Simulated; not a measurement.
# MgSiH₂ (triplet): B3LYP, r2SCANh, wB97M-V over a scan of the scale of all distances, 6-31G, part 2 of 3

Gaussian basis; 6-31G, all electrons in the functionals. Earlier steps stand in the parts before.

## (16) r2SCANh, 1.981

Input file in.yaml:

```yaml
crystal:
  periodic: [false, false, false]
  atoms:
    - {symbol: Si, position_ang: [0.000000, -0.164863, 2.327986]}
    - {symbol: Mg, position_ang: [0.000000, 0.108216, -2.623094]}
    - {symbol: H, position_ang: [0.000000, 1.992916, 4.370726]}
    - {symbol: H, position_ang: [0.000000, -0.008619, -5.986249]}
basis:
  gaussian: {orbitals: 6-31G}
magnetization: {spin_polarized: true, initial_magnetization: 2}
hamiltonian: {xc: {name: r2SCANh}}
```

Launch:

```sh
> dft run in.yaml --threads 1 --pin off --events-out ev --progress --plain --max-ram 2393MiB
```

Log, shortened:

```text
Functional definition: r2SCANh
  name "r2SCANh"
  cite "Bursch, Neugebauer, Ehlert & Grimme, J. Chem. Phys. 156, 134105 (2022) doi:10.1063/5.0086040"
  cite "Furness, Kaplan, Ning, Perdew & Sun, J. Phys. Chem. Lett. 11, 8208 (2020) doi:10.1021/acs.jpclett.0c02405"
  cite "Furness, Kaplan, Ning, Perdew & Sun, J. Phys. Chem. Lett. 11, 9248 (2020) doi:10.1021/acs.jpclett.0c03077"
  parent r2scan
[...]
337 factors; integrals over basis functions are off by at most 4.0e-4 eV
[...]
mean field -13343.27484743 eV, -490.3563062465 hartree, gradient 8.3e-6 eV, S^2 2.782317; 15 other end points of the search recorded, 0 dependent functions left out
reference -13343.27486827 eV, -490.3563070125 hartree; 15, 13 occupied and 15, 17 virtual orbitals, 337 factors
Total energy: -13343.27486827 eV, -490.3563070125 hartree
```

It took 22 s on 1 thread of Arm Neoverse V2, shared host.

From the report: ⟨S²⟩ of the determinant 2.782 (pure triplet: 2.00). The determinant of r2SCANh (⟨S²⟩ 2.78) is far from a pure spin state, so its energy mixes those of several spin states; that is harmless only where they are near-degenerate.

From 1.000: +5.857 eV.

## (17) r2SCANh, 2.378

Input file in.yaml:

```yaml
crystal:
  periodic: [false, false, false]
  atoms:
    - {symbol: Si, position_ang: [0.000000, -0.197902, 2.794523]}
    - {symbol: Mg, position_ang: [0.000000, 0.129903, -3.148772]}
    - {symbol: H, position_ang: [0.000000, 2.392304, 5.246636]}
    - {symbol: H, position_ang: [0.000000, -0.010346, -7.185917]}
basis:
  gaussian: {orbitals: 6-31G}
magnetization: {spin_polarized: true, initial_magnetization: 2}
hamiltonian: {xc: {name: r2SCANh}}
```

Same command.

Log, shortened:

```text
Functional definition: r2SCANh
  name "r2SCANh"
  cite "Bursch, Neugebauer, Ehlert & Grimme, J. Chem. Phys. 156, 134105 (2022) doi:10.1063/5.0086040"
  cite "Furness, Kaplan, Ning, Perdew & Sun, J. Phys. Chem. Lett. 11, 8208 (2020) doi:10.1021/acs.jpclett.0c02405"
  cite "Furness, Kaplan, Ning, Perdew & Sun, J. Phys. Chem. Lett. 11, 9248 (2020) doi:10.1021/acs.jpclett.0c03077"
  parent r2scan
[...]
338 factors; integrals over basis functions are off by at most 2.2e-4 eV
[...]
mean field -13342.83622011 eV, -490.3401869900 hartree, gradient 9.8e-6 eV, S^2 2.917125; 15 other end points of the search recorded, 0 dependent functions left out
reference -13342.83624134 eV, -490.3401877700 hartree; 15, 13 occupied and 15, 17 virtual orbitals, 338 factors
Total energy: -13342.83624134 eV, -490.3401877700 hartree
```

It took 30 s on 1 thread of Arm Neoverse V2, shared host.

From the report: ⟨S²⟩ of the determinant 2.917 (pure triplet: 2.00). The determinant of r2SCANh (⟨S²⟩ 2.92) is far from a pure spin state, so its energy mixes those of several spin states; that is harmless only where they are near-degenerate.

From 1.000: +6.296 eV.

## (18) wB97M-V, 0.871

Input file in.yaml:

```yaml
crystal:
  periodic: [false, false, false]
  atoms:
    - {symbol: Si, position_ang: [0.000000, -0.072486, 1.023562]}
    - {symbol: Mg, position_ang: [0.000000, 0.047580, -1.153314]}
    - {symbol: H, position_ang: [0.000000, 0.876239, 1.921707]}
    - {symbol: H, position_ang: [0.000000, -0.003790, -2.632016]}
basis:
  gaussian: {orbitals: 6-31G}
magnetization: {spin_polarized: true, initial_magnetization: 2}
hamiltonian: {xc: {name: wB97M-V}}
output: {forces: true, orbitals: {seedname: orbitals}}
```

Same command.

Log:

```text
Functional definition: wB97M-V
  name "wB97M-V"
  cite "Mardirossian & Head-Gordon, J. Chem. Phys. 144, 214110 (2016) doi:10.1063/1.4952647"
  cite "Becke, J. Chem. Phys. 107, 8554 (1997) doi:10.1063/1.475007"
  cite "Vydrov & Van Voorhis, J. Chem. Phys. 133, 244103 (2010) doi:10.1063/1.3521275"
  # Of w^i u^j: cxij and so on, Table III.
  parameter omega = 0.3/bohr
  parameter cx = 0.15
  parameter cx01 = 1.007
  parameter cx10 = 0.259
  parameter css00 = 0.443
  parameter css04 = -1.437
  parameter css10 = -4.535
  parameter css20 = -3.390
  parameter css43 = 4.278
  parameter cos00 = 1.000
  parameter cos10 = 1.358
  parameter cos20 = 2.924
  parameter cos21 = -8.812
  parameter cos60 = -1.390
  parameter cos61 = 9.142
  parameter b = 6.0
  parameter c = 0.01
  gx(w, u) = 1 - cx + cx01*u + cx10*w
  gss(w, u) = css00 + css04*u^4 + css10*w + css20*w^2 + css43*w^4*u^3
  gos(w, u) = cos00 + cos10*w + (cos20 + cos21*u)*w^2 + (cos60 + cos61*u)*w^6
  exchange = spin_sum(e_x_unif_sr(omega)*gx(b97_w, b97_u_x)) + cx*exact_x_sr(omega) + exact_x_lr(omega)
  correlation = spin_sum(e_c_pw_mod_same_spin*gss(b97_w, b97_u_same))
      + integral(e_c_pw_mod_opposite_spin*gos(b97_w_opposite, b97_u_opposite)) + vv10(b, c)
336 factors; integrals over basis functions are off by at most 1.5e-4 eV
154 factors; integrals over basis functions are off by at most 4.0e-5 eV
mean field evaluation 1: about -13347.5795 eV, gradient 5.9e0 eV
mean field evaluation 2: about -13348.0142 eV, gradient 1.4e0 eV
mean field evaluation 4: about -13348.0973 eV, gradient 5.4e-1 eV
mean field evaluation 8: about -13348.1078 eV, gradient 2.1e-2 eV
mean field evaluation 16: about -13348.1079 eV, gradient 7.1e-5 eV
mean field -13348.10786705 eV, -490.5339164415 hartree, gradient 7.2e-5 eV, S^2 2.002923; 0 other end points of the search recorded, 0 dependent functions left out
the calculation of the forces begins
reference -13348.10791552 eV, -490.5339182228 hartree; 15, 13 occupied and 15, 17 virtual orbitals, 336 factors
Total energy: -13348.10791552 eV, -490.5339182228 hartree
Atom 0 at     0.000000    -0.072486     1.023562 Å, force    -0.000000    -3.678344    -0.057268 eV/Å
Atom 1 at     0.000000     0.047580    -1.153314 Å, force     0.000000     0.076067    -0.598761 eV/Å
Atom 2 at     0.000000     0.876239     1.921707 Å, force     0.000000     3.682932     3.936092 eV/Å
Atom 3 at     0.000000    -0.003790    -2.632016 Å, force    -0.000000    -0.080655    -3.280064 eV/Å
Dipole moment:     0.000000     0.122629     0.054922 e Å
```

Wall time 7.5 s (1 thread of Arm Neoverse V2, shared host).

From the report: ⟨S²⟩ of the determinant 2.003 (pure triplet: 2.00).

## (19) wB97M-V, 1.000

Input file in.yaml:

```yaml
crystal:
  periodic: [false, false, false]
  atoms:
    - {symbol: Si, position_ang: [0.000000, -0.083222, 1.175157]}
    - {symbol: Mg, position_ang: [0.000000, 0.054627, -1.324126]}
    - {symbol: H, position_ang: [0.000000, 1.006015, 2.206323]}
    - {symbol: H, position_ang: [0.000000, -0.004351, -3.021832]}
basis:
  gaussian: {orbitals: 6-31G}
magnetization: {spin_polarized: true, initial_magnetization: 2}
hamiltonian: {xc: {name: wB97M-V}}
output: {orbitals: {seedname: orbitals}}
```

Launched as before.

Log, shortened:

```text
Functional definition: wB97M-V
  name "wB97M-V"
  cite "Mardirossian & Head-Gordon, J. Chem. Phys. 144, 214110 (2016) doi:10.1063/1.4952647"
  cite "Becke, J. Chem. Phys. 107, 8554 (1997) doi:10.1063/1.475007"
  cite "Vydrov & Van Voorhis, J. Chem. Phys. 133, 244103 (2010) doi:10.1063/1.3521275"
  # Of w^i u^j: cxij and so on, Table III.
[...]
  gx(w, u) = 1 - cx + cx01*u + cx10*w
[...]
336 factors; integrals over basis functions are off by at most 2.0e-4 eV
154 factors; integrals over basis functions are off by at most 5.4e-5 eV
[...]
mean field -13349.44472056 eV, -490.5830449020 hartree, gradient 5.8e-5 eV, S^2 2.002770; 0 other end points of the search recorded, 0 dependent functions left out
reference -13349.44476955 eV, -490.5830467025 hartree; 15, 13 occupied and 15, 17 virtual orbitals, 336 factors
Total energy: -13349.44476955 eV, -490.5830467025 hartree
```

It took 7 s on 1 thread of Arm Neoverse V2, shared host.

From the report: ⟨S²⟩ of the determinant 2.003 (pure triplet: 2.00).

## (20) wB97M-V, 1.127

Input file in.yaml:

```yaml
crystal:
  periodic: [false, false, false]
  atoms:
    - {symbol: Si, position_ang: [0.000000, -0.093791, 1.324402]}
    - {symbol: Mg, position_ang: [0.000000, 0.061565, -1.492290]}
    - {symbol: H, position_ang: [0.000000, 1.133779, 2.486526]}
    - {symbol: H, position_ang: [0.000000, -0.004903, -3.405605]}
basis:
  gaussian: {orbitals: 6-31G}
magnetization: {spin_polarized: true, initial_magnetization: 2}
hamiltonian: {xc: {name: wB97M-V}}
output: {forces: true, orbitals: {seedname: orbitals}}
```

Same command.

Log:

```text
Functional definition: wB97M-V
  name "wB97M-V"
  cite "Mardirossian & Head-Gordon, J. Chem. Phys. 144, 214110 (2016) doi:10.1063/1.4952647"
  cite "Becke, J. Chem. Phys. 107, 8554 (1997) doi:10.1063/1.475007"
  cite "Vydrov & Van Voorhis, J. Chem. Phys. 133, 244103 (2010) doi:10.1063/1.3521275"
  # Of w^i u^j: cxij and so on, Table III.
  parameter omega = 0.3/bohr
  parameter cx = 0.15
  parameter cx01 = 1.007
  parameter cx10 = 0.259
  parameter css00 = 0.443
  parameter css04 = -1.437
  parameter css10 = -4.535
  parameter css20 = -3.390
  parameter css43 = 4.278
  parameter cos00 = 1.000
  parameter cos10 = 1.358
  parameter cos20 = 2.924
  parameter cos21 = -8.812
  parameter cos60 = -1.390
  parameter cos61 = 9.142
  parameter b = 6.0
  parameter c = 0.01
  gx(w, u) = 1 - cx + cx01*u + cx10*w
  gss(w, u) = css00 + css04*u^4 + css10*w + css20*w^2 + css43*w^4*u^3
  gos(w, u) = cos00 + cos10*w + (cos20 + cos21*u)*w^2 + (cos60 + cos61*u)*w^6
  exchange = spin_sum(e_x_unif_sr(omega)*gx(b97_w, b97_u_x)) + cx*exact_x_sr(omega) + exact_x_lr(omega)
  correlation = spin_sum(e_c_pw_mod_same_spin*gss(b97_w, b97_u_same))
      + integral(e_c_pw_mod_opposite_spin*gos(b97_w_opposite, b97_u_opposite)) + vv10(b, c)
336 factors; integrals over basis functions are off by at most 2.2e-4 eV
154 factors; integrals over basis functions are off by at most 5.9e-5 eV
mean field evaluation 1: about -13348.2679 eV, gradient 5.2e0 eV
mean field evaluation 2: about -13348.7434 eV, gradient 1.6e0 eV
mean field evaluation 4: about -13348.8165 eV, gradient 7.7e-1 eV
mean field evaluation 8: about -13348.8840 eV, gradient 1.3e-1 eV
mean field evaluation 16: about -13348.8852 eV, gradient 7.8e-4 eV
mean field -13348.88522193 eV, -490.5624837066 hartree, gradient 8.4e-5 eV, S^2 2.003335; 0 other end points of the search recorded, 0 dependent functions left out
the calculation of the forces begins
reference -13348.88527165 eV, -490.5624855337 hartree; 15, 13 occupied and 15, 17 virtual orbitals, 336 factors
Total energy: -13348.88527165 eV, -490.5624855337 hartree
Atom 0 at     0.000000    -0.093791     1.324402 Å, force    -0.000000     1.227418     0.144552 eV/Å
Atom 1 at     0.000000     0.061565    -1.492290 Å, force    -0.000000    -0.037349    -0.229613 eV/Å
Atom 2 at     0.000000     1.133779     2.486526 Å, force     0.000000    -1.232757    -1.318409 eV/Å
Atom 3 at     0.000000    -0.004903    -3.405605 Å, force     0.000000     0.042688     1.403470 eV/Å
Dipole moment:    -0.000000     0.021075    -0.224031 e Å
```

It took 7.5 s on 1 thread of Arm Neoverse V2, shared host.

From the report: ⟨S²⟩ of the determinant 2.003 (pure triplet: 2.00).

From 1.000: +0.559 eV.

## (21) wB97M-V, 1.317

Input file in.yaml:

```yaml
crystal:
  periodic: [false, false, false]
  atoms:
    - {symbol: Si, position_ang: [0.000000, -0.109603, 1.547682]}
    - {symbol: Mg, position_ang: [0.000000, 0.071944, -1.743874]}
    - {symbol: H, position_ang: [0.000000, 1.324922, 2.905727]}
    - {symbol: H, position_ang: [0.000000, -0.005730, -3.979753]}
basis:
  gaussian: {orbitals: 6-31G}
magnetization: {spin_polarized: true, initial_magnetization: 2}
hamiltonian: {xc: {name: wB97M-V}}
output: {orbitals: {seedname: orbitals}}
```

Same command.

Log:

```text
Functional definition: wB97M-V
  name "wB97M-V"
  cite "Mardirossian & Head-Gordon, J. Chem. Phys. 144, 214110 (2016) doi:10.1063/1.4952647"
  cite "Becke, J. Chem. Phys. 107, 8554 (1997) doi:10.1063/1.475007"
  cite "Vydrov & Van Voorhis, J. Chem. Phys. 133, 244103 (2010) doi:10.1063/1.3521275"
  # Of w^i u^j: cxij and so on, Table III.
  parameter omega = 0.3/bohr
  parameter cx = 0.15
  parameter cx01 = 1.007
  parameter cx10 = 0.259
  parameter css00 = 0.443
  parameter css04 = -1.437
  parameter css10 = -4.535
  parameter css20 = -3.390
  parameter css43 = 4.278
  parameter cos00 = 1.000
  parameter cos10 = 1.358
  parameter cos20 = 2.924
  parameter cos21 = -8.812
  parameter cos60 = -1.390
  parameter cos61 = 9.142
  parameter b = 6.0
  parameter c = 0.01
  gx(w, u) = 1 - cx + cx01*u + cx10*w
  gss(w, u) = css00 + css04*u^4 + css10*w + css20*w^2 + css43*w^4*u^3
  gos(w, u) = cos00 + cos10*w + (cos20 + cos21*u)*w^2 + (cos60 + cos61*u)*w^6
  exchange = spin_sum(e_x_unif_sr(omega)*gx(b97_w, b97_u_x)) + cx*exact_x_sr(omega) + exact_x_lr(omega)
  correlation = spin_sum(e_c_pw_mod_same_spin*gss(b97_w, b97_u_same))
      + integral(e_c_pw_mod_opposite_spin*gos(b97_w_opposite, b97_u_opposite)) + vv10(b, c)
336 factors; integrals over basis functions are off by at most 1.9e-4 eV
154 factors; integrals over basis functions are off by at most 6.1e-5 eV
mean field evaluation 1: about -13346.4149 eV, gradient 5.3e0 eV
mean field evaluation 2: about -13346.8926 eV, gradient 2.0e0 eV
mean field evaluation 4: about -13346.9650 eV, gradient 7.4e-1 eV
mean field evaluation 8: about -13347.0269 eV, gradient 2.1e-1 eV
mean field evaluation 16: about -13347.0329 eV, gradient 1.4e-2 eV
mean field evaluation 32: about -13346.9459 eV, gradient 9.0e-1 eV
mean field -13347.03291579 eV, -490.4944127116 hartree, gradient 2.7e-5 eV, S^2 2.029282; 3 other end points of the search recorded, 0 dependent functions left out
reference -13347.03296626 eV, -490.4944145662 hartree; 15, 13 occupied and 15, 17 virtual orbitals, 336 factors
Total energy: -13347.03296626 eV, -490.4944145662 hartree
```

Wall time 10 s (1 thread of Arm Neoverse V2, shared host).

From the report: ⟨S²⟩ of the determinant 2.029 (pure triplet: 2.00).

From 1.000: +2.412 eV.

## (22) wB97M-V, 1.526

Input file in.yaml:

```yaml
crystal:
  periodic: [false, false, false]
  atoms:
    - {symbol: Si, position_ang: [0.000000, -0.126997, 1.793289]}
    - {symbol: Mg, position_ang: [0.000000, 0.083361, -2.020616]}
    - {symbol: H, position_ang: [0.000000, 1.535179, 3.366849]}
    - {symbol: H, position_ang: [0.000000, -0.006639, -4.611316]}
basis:
  gaussian: {orbitals: 6-31G}
magnetization: {spin_polarized: true, initial_magnetization: 2}
hamiltonian: {xc: {name: wB97M-V}}
output: {forces: true, orbitals: {seedname: orbitals}}
```

The command is unchanged.

Log:

```text
Functional definition: wB97M-V
  name "wB97M-V"
  cite "Mardirossian & Head-Gordon, J. Chem. Phys. 144, 214110 (2016) doi:10.1063/1.4952647"
  cite "Becke, J. Chem. Phys. 107, 8554 (1997) doi:10.1063/1.475007"
  cite "Vydrov & Van Voorhis, J. Chem. Phys. 133, 244103 (2010) doi:10.1063/1.3521275"
  # Of w^i u^j: cxij and so on, Table III.
  parameter omega = 0.3/bohr
  parameter cx = 0.15
  parameter cx01 = 1.007
  parameter cx10 = 0.259
  parameter css00 = 0.443
  parameter css04 = -1.437
  parameter css10 = -4.535
  parameter css20 = -3.390
  parameter css43 = 4.278
  parameter cos00 = 1.000
  parameter cos10 = 1.358
  parameter cos20 = 2.924
  parameter cos21 = -8.812
  parameter cos60 = -1.390
  parameter cos61 = 9.142
  parameter b = 6.0
  parameter c = 0.01
  gx(w, u) = 1 - cx + cx01*u + cx10*w
  gss(w, u) = css00 + css04*u^4 + css10*w + css20*w^2 + css43*w^4*u^3
  gos(w, u) = cos00 + cos10*w + (cos20 + cos21*u)*w^2 + (cos60 + cos61*u)*w^6
  exchange = spin_sum(e_x_unif_sr(omega)*gx(b97_w, b97_u_x)) + cx*exact_x_sr(omega) + exact_x_lr(omega)
  correlation = spin_sum(e_c_pw_mod_same_spin*gss(b97_w, b97_u_same))
      + integral(e_c_pw_mod_opposite_spin*gos(b97_w_opposite, b97_u_opposite)) + vv10(b, c)
336 factors; integrals over basis functions are off by at most 1.8e-4 eV
154 factors; integrals over basis functions are off by at most 6.5e-5 eV
mean field evaluation 1: about -13344.3862 eV, gradient 6.8e0 eV
mean field evaluation 2: about -13345.0419 eV, gradient 3.8e0 eV
mean field evaluation 4: about -13345.2364 eV, gradient 8.5e-1 eV
mean field evaluation 8: about -13345.3019 eV, gradient 2.7e-1 eV
mean field evaluation 16: about -13345.3144 eV, gradient 1.6e-2 eV
mean field evaluation 32: about -13345.3145 eV, gradient 3.3e-5 eV
mean field -13345.31447171 eV, -490.4312610563 hartree, gradient 7.6e-6 eV, S^2 2.079395; 5 other end points of the search recorded, 0 dependent functions left out
the calculation of the forces begins
reference -13345.31452202 eV, -490.4312629052 hartree; 15, 13 occupied and 15, 17 virtual orbitals, 336 factors
Total energy: -13345.31452202 eV, -490.4312629052 hartree
Atom 0 at     0.000000    -0.126997     1.793289 Å, force    -0.000000     1.797694     1.511995 eV/Å
Atom 1 at     0.000000     0.083361    -2.020616 Å, force    -0.000000    -0.003138    -0.722365 eV/Å
Atom 2 at     0.000000     1.535179     3.366849 Å, force    -0.000000    -1.827210    -1.832508 eV/Å
Atom 3 at     0.000000    -0.006639    -4.611316 Å, force    -0.000000     0.032654     1.042878 eV/Å
Dipole moment:     0.000000    -0.252690    -0.239169 e Å
```

Wall time 15 s (1 thread of Arm Neoverse V2, shared host).

From the report: ⟨S²⟩ of the determinant 2.079 (pure triplet: 2.00).

From 1.000: +4.130 eV.

## (23) wB97M-V, 1.733

Input file in.yaml:

```yaml
crystal:
  periodic: [false, false, false]
  atoms:
    - {symbol: Si, position_ang: [0.000000, -0.144224, 2.036547]}
    - {symbol: Mg, position_ang: [0.000000, 0.094669, -2.294711]}
    - {symbol: H, position_ang: [0.000000, 1.743424, 3.823558]}
    - {symbol: H, position_ang: [0.000000, -0.007540, -5.236835]}
basis:
  gaussian: {orbitals: 6-31G}
magnetization: {spin_polarized: true, initial_magnetization: 2}
hamiltonian: {xc: {name: wB97M-V}}
output: {forces: true, orbitals: {seedname: orbitals}}
```

Launched as before.

Log:

```text
Functional definition: wB97M-V
  name "wB97M-V"
  cite "Mardirossian & Head-Gordon, J. Chem. Phys. 144, 214110 (2016) doi:10.1063/1.4952647"
  cite "Becke, J. Chem. Phys. 107, 8554 (1997) doi:10.1063/1.475007"
  cite "Vydrov & Van Voorhis, J. Chem. Phys. 133, 244103 (2010) doi:10.1063/1.3521275"
  # Of w^i u^j: cxij and so on, Table III.
  parameter omega = 0.3/bohr
  parameter cx = 0.15
  parameter cx01 = 1.007
  parameter cx10 = 0.259
  parameter css00 = 0.443
  parameter css04 = -1.437
  parameter css10 = -4.535
  parameter css20 = -3.390
  parameter css43 = 4.278
  parameter cos00 = 1.000
  parameter cos10 = 1.358
  parameter cos20 = 2.924
  parameter cos21 = -8.812
  parameter cos60 = -1.390
  parameter cos61 = 9.142
  parameter b = 6.0
  parameter c = 0.01
  gx(w, u) = 1 - cx + cx01*u + cx10*w
  gss(w, u) = css00 + css04*u^4 + css10*w + css20*w^2 + css43*w^4*u^3
  gos(w, u) = cos00 + cos10*w + (cos20 + cos21*u)*w^2 + (cos60 + cos61*u)*w^6
  exchange = spin_sum(e_x_unif_sr(omega)*gx(b97_w, b97_u_x)) + cx*exact_x_sr(omega) + exact_x_lr(omega)
  correlation = spin_sum(e_c_pw_mod_same_spin*gss(b97_w, b97_u_same))
      + integral(e_c_pw_mod_opposite_spin*gos(b97_w_opposite, b97_u_opposite)) + vv10(b, c)
336 factors; integrals over basis functions are off by at most 2.5e-4 eV
154 factors; integrals over basis functions are off by at most 6.8e-5 eV
mean field evaluation 1: about -13342.6418 eV, gradient 8.6e0 eV
mean field evaluation 2: about -13343.5413 eV, gradient 6.2e0 eV
mean field evaluation 4: about -13344.1277 eV, gradient 7.1e-1 eV
mean field evaluation 8: about -13344.1986 eV, gradient 3.6e-1 eV
mean field evaluation 16: about -13344.2908 eV, gradient 1.1e-1 eV
mean field evaluation 32: about -13342.4996 eV, gradient 3.1e0 eV
mean field -13344.29229112 eV, -490.3936966125 hartree, gradient 1.0e-5 eV, S^2 2.342114; 5 other end points of the search recorded, 0 dependent functions left out
the calculation of the forces begins
reference -13344.29234210 eV, -490.3936984861 hartree; 15, 13 occupied and 15, 17 virtual orbitals, 336 factors
Total energy: -13344.29234210 eV, -490.3936984861 hartree
Atom 0 at     0.000000    -0.144224     2.036547 Å, force    -0.000000     1.246714     1.109162 eV/Å
Atom 1 at     0.000000     0.094669    -2.294711 Å, force     0.000000    -0.002307    -0.208981 eV/Å
Atom 2 at     0.000000     1.743424     3.823558 Å, force    -0.000000    -1.254830    -1.219467 eV/Å
Atom 3 at     0.000000    -0.007540    -5.236835 Å, force    -0.000000     0.010423     0.319285 eV/Å
Dipole moment:    -0.000000    -0.262184    -0.291847 e Å
```

Wall time 18 s (1 thread of Arm Neoverse V2, shared host).

From the report: ⟨S²⟩ of the determinant 2.342 (pure triplet: 2.00).

From 1.000: +5.152 eV.

(Part 2 of 3 ends here.)
